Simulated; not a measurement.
# B₂H₂ (singlet): one geometry, many settings at distance B1–H3 = 3.920 Å, part 2 of 2

Gaussian basis; the settings change from run to run. The steps go on from the part before.

## 7. MRCISD+Q(relaxed)(4,5)/6-31G

in.yaml

```yaml
crystal:
  periodic: [false, false, false]
  atoms:
    - {symbol: B, position_ang: [0.000000, 0.000000, 0.076453]}
    - {symbol: B, position_ang: [0.000000, 0.000000, -1.448587]}
    - {symbol: H, position_ang: [0.000000, 0.000000, 3.996454]}
    - {symbol: H, position_ang: [0.000000, 0.000000, -2.624320]}
basis:
  gaussian: {orbitals: 6-31G}
correlation: {method: fic_mrcisd_q_relaxed, electrons: outside_noble_gas, active_space: {window: {electrons: 4, orbitals: 5}, states: [{multiplicity: 1, weights: [1, 1, 0.5, 1]}]}}
accuracy: high
scf: {lower_state_search: light}
```

On the command line:

```sh
> dft run in.yaml --threads 1 --pin off --events-out ev --progress --plain --max-ram 2393MiB
```

The log of the run:

```text
Functional definition: HF
  name "HF"
  cite "Fock, Z. Phys. 61, 126 (1930) doi:10.1007/BF01340294"
  parent pbe
  exchange = exact_x
  correlation = 0
498 factors; integrals over basis functions are off by at most 3.1e-9 eV
mean field evaluation 1: about -1355.1800 eV, gradient 2.0e1 eV
mean field evaluation 2: about -1355.1781 eV, gradient 2.0e1 eV
mean field evaluation 4: about -1354.4455 eV, gradient 1.6e1 eV
mean field evaluation 8: about -1357.1293 eV, gradient 9.7e-2 eV
mean field evaluation 16: about -1361.3817 eV, gradient 5.1e-2 eV
mean field evaluation 32: about -1357.1294 eV, gradient 4.6e-6 eV
mean field evaluation 64: about -1353.1385 eV, gradient 3.5e-2 eV
mean field evaluation 96: about -1353.1124 eV, gradient 1.9e-1 eV
mean field evaluation 128: about -1360.2916 eV, gradient 1.9e0 eV
mean field evaluation 160: about -1361.3846 eV, gradient 2.9e-1 eV
mean field evaluation 192: about -1360.2150 eV, gradient 5.4e-2 eV
mean field evaluation 224: about -1361.3785 eV, gradient 1.6e-1 eV
mean field -1361.38175647 eV, -50.0298567726 hartree, gradient 2.1e-8 eV, S^2 0.000000; 16 other end points of the search recorded, 0 dependent functions left out; unrestricted orbitals would lower it
[... 1 line left out ...]
state -1367.07585617 eV, -50.2391110770 hartree
state -1366.63270656 eV, -50.2228256293 hartree
state -1366.35539357 eV, -50.2126345648 hartree
state -1366.02985012 eV, -50.2006710636 hartree
contracted CI cycle   1: correlation 0.00000000 eV, 0.0000000000 hartree, residual 9.58e0 eV
contracted CI cycle   2: correlation -1.92169211 eV, -0.0706208825 hartree, residual 1.67e0 eV
contracted CI cycle   3: correlation -1.99764831 eV, -0.0734122213 hartree, residual 6.33e-1 eV
contracted CI cycle   4: correlation -2.01090045 eV, -0.0738992285 hartree, residual 2.91e-1 eV
contracted CI cycle   5: correlation -2.01371911 eV, -0.0740028123 hartree, residual 2.02e-1 eV
contracted CI cycle   6: correlation -2.01533485 eV, -0.0740621895 hartree, residual 1.54e-1 eV
contracted CI cycle   7: correlation -2.01683545 eV, -0.0741173357 hartree, residual 1.55e-1 eV
contracted CI cycle   8: correlation -2.01784548 eV, -0.0741544537 hartree, residual 1.18e-1 eV
contracted CI cycle   9: correlation -2.01830379 eV, -0.0741712961 hartree, residual 6.52e-2 eV
contracted CI cycle  10: correlation -2.01841695 eV, -0.0741754549 hartree, residual 2.62e-2 eV
contracted CI cycle  11: correlation -2.01843721 eV, -0.0741761995 hartree, residual 1.01e-2 eV
contracted CI cycle  12: correlation -2.01843986 eV, -0.0741762966 hartree, residual 4.52e-3 eV
contracted CI cycle  13: correlation -2.01844041 eV, -0.0741763170 hartree, residual 1.73e-3 eV
contracted CI cycle  14: correlation -2.01844049 eV, -0.0741763197 hartree, residual 6.88e-4 eV
contracted CI cycle  15: correlation -2.01844050 eV, -0.0741763202 hartree, residual 2.62e-4 eV
contracted CI cycle  16: correlation -2.01844050 eV, -0.0741763202 hartree, residual 9.44e-5 eV
contracted CI cycle  17: correlation -2.01844050 eV, -0.0741763202 hartree, residual 5.01e-5 eV
contracted CI cycle  18: correlation -2.01844050 eV, -0.0741763202 hartree, residual 2.26e-5 eV
contracted CI cycle  19: correlation -2.01844050 eV, -0.0741763202 hartree, residual 1.13e-5 eV
contracted CI cycle  20: correlation -2.01844050 eV, -0.0741763202 hartree, residual 9.96e-6 eV
contracted CI cycle  21: correlation -2.01844050 eV, -0.0741763202 hartree, residual 8.41e-6 eV
contracted CI cycle  22: correlation -2.01844050 eV, -0.0741763202 hartree, residual 6.02e-6 eV
contracted CI cycle  23: correlation -2.01844050 eV, -0.0741763202 hartree, residual 2.78e-6 eV
contracted CI cycle  24: correlation -2.01844050 eV, -0.0741763202 hartree, residual 1.02e-6 eV
state -1367.07585617 eV, -50.2391110770 hartree; corrected -1369.21070239 eV, -50.3175652284 hartree
contracted CI cycle   1: correlation -0.00000000 eV, -0.0000000000 hartree, residual 1.02e1 eV
contracted CI cycle   2: correlation -2.30354179 eV, -0.0846535995 hartree, residual 1.93e0 eV
[... 218 lines left out ...]
contracted CI cycle   3: correlation -2.29158556 eV, -0.0842142162 hartree, residual 1.09e0 eV
contracted CI cycle   4: correlation -2.32567648 eV, -0.0854670341 hartree, residual 5.22e-1 eV
contracted CI cycle   5: correlation -2.33504267 eV, -0.0858112354 hartree, residual 2.55e-1 eV
contracted CI cycle   6: correlation -2.33721083 eV, -0.0858909137 hartree, residual 1.27e-1 eV
contracted CI cycle   7: correlation -2.33763338 eV, -0.0859064420 hartree, residual 5.72e-2 eV
contracted CI cycle   8: correlation -2.33772412 eV, -0.0859097769 hartree, residual 2.43e-2 eV
contracted CI cycle   9: correlation -2.33774669 eV, -0.0859106062 hartree, residual 1.12e-2 eV
contracted CI cycle  10: correlation -2.33775197 eV, -0.0859108002 hartree, residual 7.39e-3 eV
contracted CI cycle  11: correlation -2.33775372 eV, -0.0859108645 hartree, residual 4.16e-3 eV
contracted CI cycle  12: correlation -2.33775446 eV, -0.0859108918 hartree, residual 2.74e-3 eV
contracted CI cycle  13: correlation -2.33775472 eV, -0.0859109013 hartree, residual 1.40e-3 eV
contracted CI cycle  14: correlation -2.33775478 eV, -0.0859109036 hartree, residual 6.64e-4 eV
contracted CI cycle  15: correlation -2.33775480 eV, -0.0859109042 hartree, residual 3.16e-4 eV
contracted CI cycle  16: correlation -2.33775480 eV, -0.0859109043 hartree, residual 1.21e-4 eV
contracted CI cycle  17: correlation -2.33775480 eV, -0.0859109043 hartree, residual 4.33e-5 eV
contracted CI cycle  18: correlation -2.33775480 eV, -0.0859109043 hartree, residual 2.03e-5 eV
contracted CI cycle  19: correlation -2.33775480 eV, -0.0859109044 hartree, residual 8.53e-6 eV
contracted CI cycle  20: correlation -2.33775480 eV, -0.0859109044 hartree, residual 3.11e-6 eV
state -1366.06255801 eV, -50.2018730565 hartree; corrected -1368.59146447 eV, -50.2948086548 hartree
contracted CI cycle   1: correlation 0.00000000 eV, 0.0000000000 hartree, residual 9.85e0 eV
contracted CI cycle   2: correlation -2.19148785 eV, -0.0805356930 hartree, residual 2.26e0 eV
contracted CI cycle   3: correlation -2.34266749 eV, -0.0860914422 hartree, residual 1.34e0 eV
contracted CI cycle   4: correlation -2.40516416 eV, -0.0883881528 hartree, residual 6.93e-1 eV
contracted CI cycle   5: correlation -2.42310415 eV, -0.0890474351 hartree, residual 4.96e-1 eV
contracted CI cycle   6: correlation -2.43475244 eV, -0.0894755020 hartree, residual 3.15e-1 eV
contracted CI cycle   7: correlation -2.43914332 eV, -0.0896368637 hartree, residual 2.10e-1 eV
contracted CI cycle   8: correlation -2.44088805 eV, -0.0897009813 hartree, residual 1.30e-1 eV
contracted CI cycle   9: correlation -2.44161747 eV, -0.0897277869 hartree, residual 7.69e-2 eV
contracted CI cycle  10: correlation -2.44183046 eV, -0.0897356141 hartree, residual 4.09e-2 eV
contracted CI cycle  11: correlation -2.44187559 eV, -0.0897372729 hartree, residual 2.02e-2 eV
contracted CI cycle  12: correlation -2.44188591 eV, -0.0897376522 hartree, residual 8.60e-3 eV
contracted CI cycle  13: correlation -2.44188814 eV, -0.0897377339 hartree, residual 3.25e-3 eV
contracted CI cycle  14: correlation -2.44188850 eV, -0.0897377471 hartree, residual 1.52e-3 eV
contracted CI cycle  15: correlation -2.44188857 eV, -0.0897377498 hartree, residual 7.04e-4 eV
contracted CI cycle  16: correlation -2.44188858 eV, -0.0897377503 hartree, residual 3.03e-4 eV
contracted CI cycle  17: correlation -2.44188859 eV, -0.0897377504 hartree, residual 1.28e-4 eV
contracted CI cycle  18: correlation -2.44188859 eV, -0.0897377504 hartree, residual 5.84e-5 eV
contracted CI cycle  19: correlation -2.44188859 eV, -0.0897377504 hartree, residual 3.23e-5 eV
contracted CI cycle  20: correlation -2.44188859 eV, -0.0897377504 hartree, residual 1.97e-5 eV
contracted CI cycle  21: correlation -2.44188859 eV, -0.0897377504 hartree, residual 1.46e-5 eV
contracted CI cycle  22: correlation -2.44188859 eV, -0.0897377504 hartree, residual 8.36e-6 eV
contracted CI cycle  23: correlation -2.44188859 eV, -0.0897377504 hartree, residual 4.03e-6 eV
contracted CI cycle  24: correlation -2.44188859 eV, -0.0897377504 hartree, residual 1.85e-6 eV
contracted CI cycle  25: correlation -2.44188859 eV, -0.0897377504 hartree, residual 7.87e-7 eV
contracted CI cycle  26: correlation -2.44188859 eV, -0.0897377504 hartree, residual 3.41e-7 eV
state -1365.89765743 eV, -50.1958130717 hartree; corrected -1368.59283764 eV, -50.2948591177 hartree
state -1367.07585617 eV, -50.2391110770 hartree; corrected -1369.21070239 eV, -50.3175652284 hartree
state -1366.63270656 eV, -50.2228256293 hartree; corrected -1369.25642102 eV, -50.3192453571 hartree
state -1366.35539357 eV, -50.2126345648 hartree; corrected -1369.01422472 eV, -50.3103448071 hartree
state -1366.02985012 eV, -50.2006710636 hartree; corrected -1369.06126868 eV, -50.3120736409 hartree
Total energy: -1369.15300127 eV, -50.3154447514 hartree
```

It took 5.5 s on 1 thread of Arm Neoverse V1, shared host.

From the report: 28 determinants; active occupations (of the averaged states) 1.08, 1.00, 0.96, 0.92, 0.04.

## 8. BCCD on UHF/def2-mTZVP

in.yaml

```yaml
crystal:
  periodic: [false, false, false]
  atoms:
    - {symbol: B, position_ang: [0.000000, 0.000000, 0.076453]}
    - {symbol: B, position_ang: [0.000000, 0.000000, -1.448587]}
    - {symbol: H, position_ang: [0.000000, 0.000000, 3.996454]}
    - {symbol: H, position_ang: [0.000000, 0.000000, -2.624320]}
basis:
  gaussian: {orbitals: def2-mTZVP}
magnetization: {spin_polarized: true, initial_magnetization: 0}
correlation: {method: bccd, electrons: outside_noble_gas}
output: {forces: true}
```

Launched as before.

The log of the run, cut to the lines that bear on the results:

```text
Functional definition: HF
  name "HF"
  cite "Fock, Z. Phys. 61, 126 (1930) doi:10.1007/BF01340294"
  parent pbe
[...]
424 factors; integrals over basis functions are off by at most 9.5e-4 eV
[...]
mean field -1367.98868623 eV, -50.2726569628 hartree, gradient 5.1e-7 eV, S^2 2.002299; 18 other end points of the search recorded, 0 dependent functions left out
determinant -1367.98868623 eV, -50.2726569628 hartree, with singles and doubles -1371.45952461 eV, -50.4002079207 hartree
determinant -1367.87148941 eV, -50.2683500593 hartree, with singles and doubles -1371.43688103 eV, -50.3993757847 hartree
determinant -1367.19534095 eV, -50.2435020617 hartree, with singles and doubles -1370.81383646 eV, -50.3764793188 hartree
determinant -1366.76821962 eV, -50.2278056423 hartree, with singles and doubles -1370.59690986 eV, -50.3685074135 hartree
[...]
reference -1367.98868623 eV, -50.2726569628 hartree; 4, 4 occupied and 38, 38 virtual orbitals, 424 factors
second order -2.65400527 eV of doubles, -0.00000000 eV of singles
cycle   1  -3.54373616 eV  change   -5.6e-3 eV  update   9.6e-3
[...]
cycle  27  -3.54274636 eV  change    1.1e-6 eV  update   4.7e-7
WARN: the results are in doubt because among natural orbitals the method converges to other amplitudes
[...]
Total energy: -1371.53143259 eV, -50.4028504901 hartree
Atom 0 at     0.000000     0.000000     0.076453 Å, force    -0.000000     0.000000    -0.233023 eV/Å
Atom 1 at     0.000000     0.000000    -1.448587 Å, force    -0.000000    -0.000000     0.186339 eV/Å
Atom 2 at     0.000000     0.000000     3.996454 Å, force    -0.000000     0.000000    -0.008909 eV/Å
Atom 3 at     0.000000     0.000000    -2.624320 Å, force     0.000000    -0.000000     0.055594 eV/Å
Dipole moment:     0.000000     0.000000    -0.129038 e Å
In doubt: among natural orbitals the method converges to other amplitudes
```

Wall time 11 s (1 thread of Arm Neoverse V1, shared host).

From the report: ⟨S²⟩ of the determinant 2.002 (pure singlet: 0.00); correlation -3.5427 eV; largest double amplitude 0.25. The determinant is far from a pure spin state, so its energy mixes those of several spin states (harmless only where they are near-degenerate, as at dissociation). The program marks this result as in doubt; its last lines say why.

## 9. MP2 on RHF/STO-3G

in.yaml, as its differences from that of step 8:

```diff
@@ -8,5 +8,4 @@
 basis:
-  gaussian: {orbitals: def2-mTZVP}
-magnetization: {spin_polarized: true, initial_magnetization: 0}
-correlation: {method: bccd, electrons: outside_noble_gas}
-output: {forces: true}
+  gaussian: {orbitals: STO-3G, fitting: {mean_field: def2-universal-jkfit}}
+magnetization: {spin_polarized: false}
+correlation: {method: mp2, electrons: outside_noble_gas}
```

Same command.

The log of the run, cut to the lines that bear on the results:

```text
Functional definition: HF
  name "HF"
  cite "Fock, Z. Phys. 61, 126 (1930) doi:10.1007/BF01340294"
  parent pbe
[...]
186 factors; integrals over basis functions are off by at most 7.9e-3 eV
[...]
mean field -1339.71113519 eV, -49.2334761292 hartree, gradient 1.8e-6 eV, S^2 0.000000; 16 other end points of the search recorded, 0 dependent functions left out; unrestricted orbitals would lower it
unrestricted determinant -1347.91890330 eV, -49.5351060439 hartree, S^2 2.0030
2 core orbitals not correlated: weight in the atoms' cores, before any rotation towards them, 1.000 or more for the frozen orbitals, at most 0.000 for the correlated occupied ones
reference -1339.71113519 eV, -49.2334761292 hartree; 4, 4 occupied and 6, 6 virtual orbitals, 186 factors
second order -8.36376393 eV of doubles, -0.00000000 eV of singles
Total energy: -1348.07489912 eV, -49.5408387846 hartree
```

Wall time 0.21 s (1 thread of Arm Neoverse V1, shared host).

## 10. BCCD on RHF/def2-SVPD

in.yaml, as its differences from that of step 9:

```diff
@@ -8,4 +8,7 @@
 basis:
-  gaussian: {orbitals: STO-3G, fitting: {mean_field: def2-universal-jkfit}}
+  gaussian: {orbitals: def2-SVPD}
 magnetization: {spin_polarized: false}
-correlation: {method: mp2, electrons: outside_noble_gas}
+correlation: {method: bccd, electrons: outside_noble_gas}
+accuracy: high
+scf: {lower_state_search: off}
+output: {forces: true}
```

Launched as before.

The log of the run, cut to the lines that bear on the results:

```text
Functional definition: HF
  name "HF"
  cite "Fock, Z. Phys. 61, 126 (1930) doi:10.1007/BF01340294"
  parent pbe
[...]
1028 factors; integrals over basis functions are off by at most 3.2e-9 eV
[...]
mean field -1361.17937083 eV, -50.0224192377 hartree, gradient 8.1e-9 eV, S^2 0.000000; 0 other end points of the search recorded, 0 dependent functions left out; unrestricted orbitals would lower it
2 core orbitals not correlated: weight in the atoms' cores, before any rotation towards them, 1.000 or more for the frozen orbitals, at most 0.000 for the correlated occupied ones
reference -1361.17937083 eV, -50.0224192377 hartree; 4, 4 occupied and 50, 50 virtual orbitals, 1028 factors
second order -6.05670208 eV of doubles, -0.00000000 eV of singles
cycle   1  -5.41440499 eV  change    -1.6e0 eV  update   1.6e-1
[...]
cycle  39  -8.25019441 eV  change   5.0e-10 eV  update  1.0e-10
WARN: these amplitudes may be one of several solutions (largest doubles amplitude 0.82, level shift 8.10 eV)
[...]
Total energy: -1369.42956524 eV, -50.3256082900 hartree
Atom 0 at     0.000000     0.000000     0.076453 Å, force     0.000000     0.000000     1.238665 eV/Å
Atom 1 at     0.000000     0.000000    -1.448587 Å, force     0.000000    -0.000000    -0.870523 eV/Å
Atom 2 at     0.000000     0.000000     3.996454 Å, force    -0.000000    -0.000000    -0.085406 eV/Å
Atom 3 at     0.000000     0.000000    -2.624320 Å, force    -0.000000    -0.000000    -0.282736 eV/Å
Dipole moment:    -0.000000     0.000000    -0.062798 e Å
Checks for a lower state left out: starts, cluster_reference, orbital_swaps, neighbouring_geometries, increment
```

Run time: 7 s. Hardware: 1 thread of Arm Neoverse V1, shared host; peak memory 0.27 GiB.

From the report: correlation -8.2502 eV; largest double amplitude 0.82. The report flags that the cluster equations may have other roots.

## 11. The runs in one table

Where basis and cores are those of an earlier FCI/6-31G run (-1369.2482 eV), and the state is the same kind, the miss against it is given. † marks a result that the program doubts.

```
                                                level         correlated  functions  energy (eV)  from FCI (meV)    time
                CCSD/def2-mTZVP (on B3LYP orbitals) †  outside noble gas         44   -1371.4936                    14 s
                                            HF/6-31G*                            34   -1367.4788                  0.12 s
                                           CISD/6-31G  outside noble gas         22   -1367.6604          1587.7  0.33 s
                                MRCISD+Q(4,2)/6-31G †                all         22   -1371.6070                  0.93 s
     CCSD on UHF/def2-mTZVP (beside a point charge) †                all         44   -1372.6064                    15 s
MRCISD+Q(relaxed)(4,5)/6-31G (mean of several states)  outside noble gas         22   -1369.1530                   5.5 s
                             BCCD on UHF/def2-mTZVP †  outside noble gas         44   -1371.5314                    11 s
                                    MP2 on RHF/STO-3G  outside noble gas         12   -1348.0749                  0.21 s
                              BCCD on RHF/def2-SVPD †  outside noble gas         56   -1369.4296                     7 s
```

## 12. Summary of results

What follows sums up all 2 parts.

```
quantity                                                   value
    runs                                                       9
quickest                                       HF/6-31G*, 0.12 s
 slowest  CCSD on UHF/def2-mTZVP (beside a point charge) †, 15 s
```

**Reading.** Total energies in different bases, with other cores or another treatment of relativity can't be set against each other. CCSD on UHF/def2-mTZVP (beside a point charge) † took 125 times as long as HF/6-31G*; the jobs differ in more than the method.
